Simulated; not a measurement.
Diamond-structure Ge was calculated with LC-ωPBE (PAW).

Run with plane-wave cutoff 460 eV, 8×8×8 k mesh, Fermi–Dirac smearing 0.01 eV, scalar-relativistic PAW data made under PBE.

Pressure at four volumes; x = ln(V/21.552 Å³). One pressure is withheld.

```json
[
 {"V (Å³/atom)": "20.474", "x": "-0.0513", "P (GPa)": "?"},
 {"V (Å³/atom)": "20.761", "x": "-0.0374", "P (GPa)": "3.97"},
 {"V (Å³/atom)": "21.552", "x": "0.0000", "P (GPa)": "0.02"},
 {"V (Å³/atom)": "22.974", "x": "0.0639", "P (GPa)": "-5.42"}
]
```

Problem. Pass a parabola P(x) through the three rows shown, estimate the bulk modulus and its pressure derivative near zero pressure, and predict the withheld pressure.

Solution. Slopes between the rows: (0.02 − (3.97))/(0.0000 − (-0.0374)) = -105.61 and (-5.42 − (0.02))/(0.0639 − (0.0000)) = -85.13 GPa. Their difference over the span 0.1013 is c = 20.48/0.1013 = 202.2 GPa, so P(x) = 3.97 + (-105.61)(x − (-0.0374)) + 202.2 (x − (-0.0374))(x − (0.0000)). At the middle row B = −dP/dx = −[-105.61 + 202.2 × 0.0374] = 98.0 GPa, and B′ = dB/dP = 2c/B = 4.1. At x = -0.0513 the parabola gives 5.58 GPa; the run gives 5.60 GPa. The Birch–Murnaghan fit to the energies at all volumes has B0 = 97.5 GPa and B′ = 4.3.

Measured, for comparison: bulk modulus 77.3 GPa (low-temperature value with the zero-point effect removed, our sources range from 77.3 to 79.4; as tabulated in Tanner et al. (2021), arXiv:2110.11888). Computed (rounded) less measured: bulk modulus +26 % (+23 % to +26 % over the range).
